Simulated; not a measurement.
IrO$_{2}$ (rutile): measured values beside static-lattice DFT from the program (plane waves, PAW), each functional on its own relaxed cell.

Basis and source of the measured values:
- a, c: room temperature; as given in Zenji Hiroi, Progress in Solid State Chemistry (2015), arXiv:1503.02262
- ΔH_f: room temperature; 298 K; sources disagree; as given in arXiv:1811.08952

```
quantity        measured  r²SCAN
--------------  --------  ------
a (Å)              4.505     ___
c (Å)              3.159     ___
ΔH_f (eV/atom)     -0.84     ___
```

Q: Some entries are withheld; supply them.

A: 
- a (Å), r²SCAN: 4.487
- c (Å), r²SCAN: 3.162
- ΔH_f (eV/atom), r²SCAN: -0.92

Where the basis is not the static lattice, differences also hold thermal and zero-point effects, which the calculations leave out.

The cell was relaxed under the symmetry of its start. Rows with no word on spin ran without spin polarisation. Scalar-relativistic: spin–orbit coupling is off unless named, which matters more the heavier the elements.

Potentials: the later of the program's two PAW sets.

The program is a plane-wave DFT code.

Formation energies count from the lowest solids of the elements computed at the same level, not from gases.
